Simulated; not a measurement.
With DFT-PBEsol with PAW potentials, RbCl in the rock salt structure (Fm-3m) relaxes to a = 6.543 Å. Rb has 6 nearest neighbours from 3.27 Å (octahedral); Cl has 6 nearest neighbours from 3.27 Å (octahedral). Against the elements it lies at -1.94 eV/atom, with no fitted shifts.

It is gapped at this level: 4.90 eV (direct). The valence maximum lies at Γ and the conduction minimum at Γ. HSE06 on the same cell gives 6.36 eV. Gap from PBEsol with spin–orbit coupling: 4.85 eV. Electrons at the band edge weigh 0.42 mₑ (isotropic).

An equation-of-state fit gives a bulk modulus of 16.5 GPa. The relaxed-ion elastic constants in GPa are C11 = 38.8, C12 = 5.4, C44 = 5.1. The elastic constants imply a Debye temperature near 173 K. Perturbation theory gives ε∞ = 2.39. Born charges are Rb +1.17, Cl -1.17 e.

Measured, for comparison: gap (eV) 8.50 [temperature not stated; as given in arXiv:cond-mat/9809176] against 4.90 (4.85 with spin–orbit coupling); HSE06 6.36; a (Å) 6.532 [0 K or low temperature; as given in Klaus Doll, Hermann Stoll, Physical review. B, Condensed matter (1998), arXiv:cond-mat/9801031] against 6.543; B₀ (GPa) 18.7 [0 K or low temperature; 4 K; as given in Klaus Doll, Hermann Stoll, Physical review. B, Condensed matter (1998), arXiv:cond-mat/9801031] against 16.5. The calculation is for a static lattice.

Symmetry was held in the PBEsol relaxation. The references are the lowest solids computed at this level, not always the standard phases (solids in place of the gases). Scalar-relativistic: spin–orbit coupling is off unless named, which matters more the heavier the elements.

Potentials: the later of the program's two PAW sets.
